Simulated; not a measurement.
# AlH₂+ (singlet): one geometry, many settings, part 2 of 2

Gaussian basis; the settings change from run to run. Earlier steps stand in the parts before.

## (5) CCSD(T)/6-31G*

Contents of in.yaml:

```yaml
crystal:
  periodic: [false, false, false]
  atoms:
    - {symbol: Al, position_ang: [0.000000, 0.000000, -0.102095]}
    - {symbol: H, position_ang: [0.000000, 0.899579, 1.366496]}
    - {symbol: H, position_ang: [0.000000, -0.899579, 1.366496]}
basis:
  gaussian: {orbitals: "6-31G*"}
total_charge: 1
magnetization: {spin_polarized: true, initial_magnetization: 0}
hamiltonian: {xc: {name: PBE}}
correlation: {method: ccsd_t, electrons: all, diis_vectors: 2}
accuracy: high
scf: {lower_state_search: light}
```

The run is started by

```sh
$ dft run in.yaml --threads 1 --pin off --events-out ev --progress --plain --max-ram 2393MiB
```

Log:

```text
Functional definition: PBE
  name "PBE"
  cite "Perdew, Burke & Ernzerhof, Phys. Rev. Lett. 77, 3865 (1996) doi:10.1103/PhysRevLett.77.3865"
  parent pbe
  parameter kappa = 0.804
  parameter beta = 0.06672455060314922
  exchange = pbe_x(kappa = kappa, mu = beta*pi^2/3)
  correlation = pbe_c(beta = beta)
396 factors; integrals over basis functions are off by at most 3.5e-9 eV
mean field evaluation 1: about -6608.2374 eV, gradient 1.7e1 eV
mean field evaluation 2: about -6608.2272 eV, gradient 1.7e1 eV
mean field evaluation 4: about -6611.9687 eV, gradient 3.1e0 eV
mean field evaluation 8: about -6611.9686 eV, gradient 3.1e0 eV
mean field evaluation 16: about -6612.1213 eV, gradient 1.7e-7 eV
mean field evaluation 32: about -6612.2956 eV, gradient 6.0e0 eV
mean field evaluation 64: about -6612.8539 eV, gradient 1.0e-4 eV
mean field evaluation 96: about -6612.1213 eV, gradient 1.9e-9 eV
mean field evaluation 128: about -6612.1212 eV, gradient 7.1e-2 eV
mean field evaluation 160: about -6612.7160 eV, gradient 2.4e0 eV
mean field evaluation 192: about -6609.9454 eV, gradient 4.0e0 eV
mean field evaluation 224: about -6612.8539 eV, gradient 2.7e-5 eV
mean field -6612.93014201 eV, -243.0207003139 hartree, gradient 1.1e-8 eV, S^2 0.954749; 16 other end points of the search recorded, 0 dependent functions left out
reference -6602.33184186 eV, -242.6312199670 hartree; 7, 7 occupied and 16, 16 virtual orbitals, 396 factors
second order -1.32162765 eV of doubles, -0.24276009 eV of singles
cycle   1  -1.81354212 eV  change   -2.5e-1 eV  update   6.1e-2
cycle   2  -1.98627088 eV  change   -1.7e-1 eV  update   3.4e-2
cycle   3  -2.01692602 eV  change   -3.1e-2 eV  update   1.8e-2
cycle   4  -2.03284205 eV  change   -1.6e-2 eV  update   1.2e-2
cycle   5  -2.04098231 eV  change   -8.1e-3 eV  update   1.0e-2
cycle   6  -2.05428445 eV  change   -1.3e-2 eV  update   8.4e-3
cycle   7  -2.06598845 eV  change   -1.2e-2 eV  update   6.2e-3
cycle   8  -2.07271910 eV  change   -6.7e-3 eV  update   3.7e-3
cycle   9  -2.07473882 eV  change   -2.0e-3 eV  update   2.3e-3
cycle  10  -2.07604796 eV  change   -1.3e-3 eV  update   1.3e-3
cycle  11  -2.07626439 eV  change   -2.2e-4 eV  update   8.3e-4
cycle  12  -2.07667187 eV  change   -4.1e-4 eV  update   6.1e-4
cycle  13  -2.07719656 eV  change   -5.2e-4 eV  update   5.4e-4
cycle  14  -2.07770059 eV  change   -5.0e-4 eV  update   4.0e-4
cycle  15  -2.07823014 eV  change   -5.3e-4 eV  update   3.1e-4
cycle  16  -2.07866665 eV  change   -4.4e-4 eV  update   1.7e-4
cycle  17  -2.07882544 eV  change   -1.6e-4 eV  update   9.1e-5
cycle  18  -2.07893947 eV  change   -1.1e-4 eV  update   4.5e-5
cycle  19  -2.07894146 eV  change   -2.0e-6 eV  update   2.1e-5
cycle  20  -2.07894392 eV  change   -2.5e-6 eV  update   1.5e-5
cycle  21  -2.07893937 eV  change    4.5e-6 eV  update   9.5e-6
cycle  22  -2.07893592 eV  change    3.5e-6 eV  update   7.0e-6
cycle  23  -2.07893128 eV  change    4.6e-6 eV  update   5.5e-6
cycle  24  -2.07892789 eV  change    3.4e-6 eV  update   4.5e-6
cycle  25  -2.07892331 eV  change    4.6e-6 eV  update   3.8e-6
cycle  26  -2.07891767 eV  change    5.6e-6 eV  update   3.2e-6
cycle  27  -2.07891220 eV  change    5.5e-6 eV  update   2.4e-6
cycle  28  -2.07890993 eV  change    2.3e-6 eV  update   1.5e-6
cycle  29  -2.07890966 eV  change    2.7e-7 eV  update   9.3e-7
cycle  30  -2.07890994 eV  change   -2.8e-7 eV  update   6.0e-7
cycle  31  -2.07891016 eV  change   -2.1e-7 eV  update   4.0e-7
cycle  32  -2.07891019 eV  change   -3.1e-8 eV  update   2.3e-7
cycle  33  -2.07891017 eV  change    1.6e-8 eV  update   1.8e-7
cycle  34  -2.07891018 eV  change   -5.0e-9 eV  update   1.6e-7
cycle  35  -2.07891074 eV  change   -5.7e-7 eV  update   4.6e-7
cycle  36  -2.07891127 eV  change   -5.3e-7 eV  update   3.9e-7
cycle  37  -2.07891205 eV  change   -7.7e-7 eV  update   3.1e-7
cycle  38  -2.07891233 eV  change   -2.9e-7 eV  update   2.2e-7
cycle  39  -2.07891255 eV  change   -2.2e-7 eV  update   1.5e-7
cycle  40  -2.07891260 eV  change   -4.6e-8 eV  update   9.2e-8
cycle  41  -2.07891259 eV  change    6.3e-9 eV  update   4.1e-8
cycle  42  -2.07891260 eV  change   -3.0e-9 eV  update   2.2e-8
cycle  43  -2.07891261 eV  change   -1.1e-8 eV  update   1.5e-8
cycle  44  -2.07891261 eV  change   -6.6e-9 eV  update   1.0e-8
cycle  45  -2.07891262 eV  change   -4.8e-9 eV  update   8.5e-9
cycle  46  -2.07891262 eV  change   -4.9e-9 eV  update   7.0e-9
cycle  47  -2.07891263 eV  change   -4.6e-9 eV  update   5.7e-9
cycle  48  -2.07891264 eV  change   -7.6e-9 eV  update   4.4e-9
cycle  49  -2.07891264 eV  change   -5.3e-9 eV  update   2.5e-9
cycle  50  -2.07891264 eV  change   -2.2e-9 eV  update   1.4e-9
cycle  51  -2.07891265 eV  change   -1.1e-9 eV  update  9.1e-10
perturbative correction -0.10341537 eV, -0.0038004447 hartree
WARN: the results are in doubt because among natural orbitals full CI differs from the method by +0.510 eV
Total energy: -6604.51416987 eV, -242.7114190423 hartree
In doubt: among natural orbitals full CI differs from the method by +0.510 eV
```

Wall time 11 s (1 thread of Arm Neoverse V1, shared host).

From the report: ⟨S²⟩ of the determinant 0.955 (pure singlet: 0.00); correlation -2.1823 eV; T1 0.021; largest double amplitude 0.35. The determinant is far from a pure spin state, so its energy mixes those of several spin states (harmless only where they are near-degenerate, as at dissociation). The orbitals are Kohn-Sham ones, so correlation energy and T1 don't compare with those on Hartree-Fock orbitals. Mind the lines of doubt at the end of the log.

## (6) NEVPT2(2,2)/def2-mTZVP

Contents of in.yaml:

```yaml
crystal:
  periodic: [false, false, false]
  atoms:
    - {symbol: Al, position_ang: [0.000000, 0.000000, -0.102095]}
    - {symbol: H, position_ang: [0.000000, 0.899579, 1.366496]}
    - {symbol: H, position_ang: [0.000000, -0.899579, 1.366496]}
basis:
  gaussian: {orbitals: def2-mTZVP}
total_charge: 1
correlation: {method: sc_nevpt2, electrons: all, active_space: {window: {electrons: 2, orbitals: 2}}}
```

Same command.

Log:

```text
Functional definition: HF
  name "HF"
  cite "Fock, Z. Phys. 61, 126 (1930) doi:10.1007/BF01340294"
  parent pbe
  exchange = exact_x
  correlation = 0
266 factors; integrals over basis functions are off by at most 4.3e-4 eV
mean field evaluation 1: about -6600.8000 eV, gradient 1.3e1 eV
mean field evaluation 2: about -6600.7998 eV, gradient 1.3e1 eV
mean field evaluation 4: about -6601.7611 eV, gradient 7.9e-1 eV
mean field evaluation 8: about -6601.7692 eV, gradient 2.6e-4 eV
mean field -6601.76920162 eV, -242.6105433197 hartree, gradient 1.0e-6 eV, S^2 0.000000; 0 other end points of the search recorded, 0 dependent functions left out; unrestricted orbitals would lower it
reference -6601.76920162 eV, -242.6105433197 hartree; 7, 7 occupied and 21, 21 virtual orbitals, 266 factors
state -6602.99341473 eV, -242.6555323215 hartree
state -6602.99341473 eV, -242.6555323215 hartree; corrected -6605.61681090 eV, -242.7519403528 hartree
Total energy: -6605.61681090 eV, -242.7519403528 hartree
```

Run time: 0.24 s. Hardware: 1 thread of Arm Neoverse V1, shared host.

From the report: 4 determinants; active occupations 1.61, 0.39.

## (7) CCSD on UHF/def2-SVP

Edit in.yaml of step 6 so:

```diff
@@ -7,4 +7,6 @@
 basis:
-  gaussian: {orbitals: def2-mTZVP}
+  gaussian: {orbitals: def2-SVP}
 total_charge: 1
-correlation: {method: sc_nevpt2, electrons: all, active_space: {window: {electrons: 2, orbitals: 2}}}
+magnetization: {spin_polarized: true, initial_magnetization: 0}
+correlation: {method: ccsd, electrons: all}
+accuracy: high
```

The command is unchanged.

Log:

```text
Functional definition: HF
  name "HF"
  cite "Fock, Z. Phys. 61, 126 (1930) doi:10.1007/BF01340294"
  parent pbe
  exchange = exact_x
  correlation = 0
499 factors; integrals over basis functions are off by at most 3.8e-9 eV
mean field evaluation 1: about -6598.6746 eV, gradient 8.8e0 eV
mean field evaluation 2: about -6598.6760 eV, gradient 8.8e0 eV
mean field evaluation 4: about -6599.6454 eV, gradient 4.8e-1 eV
mean field evaluation 8: about -6599.6528 eV, gradient 4.8e-5 eV
mean field evaluation 16: about -6599.6719 eV, gradient 4.5e-1 eV
mean field evaluation 32: about -6601.0792 eV, gradient 3.2e-6 eV
mean field evaluation 64: about -6599.6171 eV, gradient 1.7e0 eV
mean field evaluation 96: about -6601.0723 eV, gradient 1.5e-3 eV
mean field evaluation 128: about -6601.0756 eV, gradient 1.5e-1 eV
mean field evaluation 160: about -6600.5788 eV, gradient 4.3e0 eV
mean field evaluation 192: about -6599.6425 eV, gradient 6.1e-1 eV
mean field evaluation 224: about -6599.6266 eV, gradient 7.8e-1 eV
mean field evaluation 256: about -6598.2693 eV, gradient 2.0e-1 eV
mean field evaluation 288: about -6597.0331 eV, gradient 9.6e-4 eV
mean field evaluation 320: about -6597.0331 eV, gradient 9.1e-5 eV
mean field evaluation 352: about -6601.0748 eV, gradient 3.0e-3 eV
mean field evaluation 384: about -6601.0748 eV, gradient 1.6e-4 eV
mean field evaluation 416: about -6601.0748 eV, gradient 4.4e-8 eV
mean field -6601.07923647 eV, -242.5851875681 hartree, gradient 2.2e-8 eV, S^2 1.000221; 16 other end points of the search recorded, 0 dependent functions left out
determinant -6601.07923647 eV, -242.5851875681 hartree, with singles and doubles -6602.83017248 eV, -242.6495332796 hartree
determinant -6601.07483265 eV, -242.5850257305 hartree, with singles and doubles -6602.84092628 eV, -242.6499284743 hartree
determinant -6599.67500888 eV, -242.5335831559 hartree, with singles and doubles -6602.42369253 eV, -242.6345954171 hartree
determinant -6599.65275477 eV, -242.5327653325 hartree, with singles and doubles -6602.42328083 eV, -242.6345802871 hartree
determinant -6598.27041398 eV, -242.4819652455 hartree, with singles and doubles -6599.57540042 eV, -242.5299226125 hartree
determinant -6601.07923647 eV, -242.5851875681 hartree, with singles and doubles -6602.90291862 eV, -242.6522066509 hartree
determinant -6601.07483265 eV, -242.5850257305 hartree, with singles and doubles -6602.93085208 eV, -242.6532331866 hartree
determinant -6599.67500888 eV, -242.5335831559 hartree, with singles and doubles -6602.43639980 eV, -242.6350624005 hartree
determinant -6599.65275477 eV, -242.5327653325 hartree, with singles and doubles -6602.43114385 eV, -242.6348692478 hartree
reference -6601.07483265 eV, -242.5850257305 hartree; 7, 7 occupied and 21, 21 virtual orbitals, 499 factors
second order -1.18771823 eV of doubles, -0.00000000 eV of singles
cycle   1  -1.85602083 eV  change   -1.4e-6 eV  update   1.4e-6
cycle   2  -1.85602283 eV  change   -2.0e-6 eV  update   8.7e-7
cycle   3  -1.85602331 eV  change   -4.8e-7 eV  update   3.0e-7
cycle   4  -1.85602353 eV  change   -2.2e-7 eV  update   1.5e-7
cycle   5  -1.85602351 eV  change    1.7e-8 eV  update   4.7e-8
cycle   6  -1.85602364 eV  change   -1.3e-7 eV  update   3.6e-7
cycle   7  -1.85602392 eV  change   -2.8e-7 eV  update   2.9e-7
cycle   8  -1.85602440 eV  change   -4.7e-7 eV  update   2.5e-7
cycle   9  -1.85602548 eV  change   -1.1e-6 eV  update   1.9e-7
cycle  10  -1.85602587 eV  change   -3.9e-7 eV  update   8.0e-8
cycle  11  -1.85602595 eV  change   -8.4e-8 eV  update   2.9e-8
cycle  12  -1.85602598 eV  change   -2.7e-8 eV  update   1.1e-8
cycle  13  -1.85602598 eV  change   -3.4e-9 eV  update   4.2e-9
cycle  14  -1.85602598 eV  change    5.1e-9 eV  update   1.7e-9
cycle  15  -1.85602598 eV  change   5.4e-10 eV  update  5.7e-10
WARN: in the space of 8 natural orbitals, full CI finds another state of this spin 0.119 eV below this run's state, or below the method's energy where it doesn't find this run's state
WARN: the results are in doubt because among natural orbitals full CI differs from the method by +0.920 eV
Total energy: -6602.93085862 eV, -242.6532334271 hartree
In doubt: among natural orbitals full CI differs from the method by +0.920 eV
```

Wall time 4.2 s (1 thread of Arm Neoverse V1, shared host).

From the report: ⟨S²⟩ of the determinant 1.013 (pure singlet: 0.00); correlation -1.8560 eV; T1 0.026; largest double amplitude 0.42. The determinant is far from a pure spin state, so its energy mixes those of several spin states (harmless only where they are near-degenerate, as at dissociation). The program marks this result as in doubt; its last lines say why.

## (8) The runs in one table

 † marks a result that the program doubts.

| level | correlated | functions | energy (eV) | time |
| --- | --- | --- | --- | --- |
| CCSDT(Q) on RHF/def2-SVPD | outside noble gas | 40 | -6602.4547 | 9 s |
| MP2 on RHF/cc-pVDZ | outside noble gas | 28 | -6603.5351 | 0.21 s |
| CCSDT(Q) on RHF/6-31G | valence | 17 | -6603.2435 | 0.45 s |
| CCSD(T)/6-31G* (on PBE orbitals) † | all | 23 | -6604.5142 | 11 s |
| NEVPT2(2,2)/def2-mTZVP | all | 28 | -6605.6168 | 0.24 s |
| CCSD on UHF/def2-SVP † | all | 28 | -6602.9309 | 4.2 s |

## (9) Summary of results

The summary covers parts 1 to 2.

| quantity | value |
| --- | --- |
| runs | 6 |
| quickest | MP2 on RHF/cc-pVDZ, 0.21 s |
| slowest | CCSD(T)/6-31G* (on PBE orbitals) †, 11 s |

**Reading.** Total energies in different bases, with other cores or another treatment of relativity can't be set against each other. CCSD(T)/6-31G* (on PBE orbitals) † took 53 times as long as MP2 on RHF/cc-pVDZ; the jobs differ in more than the method.
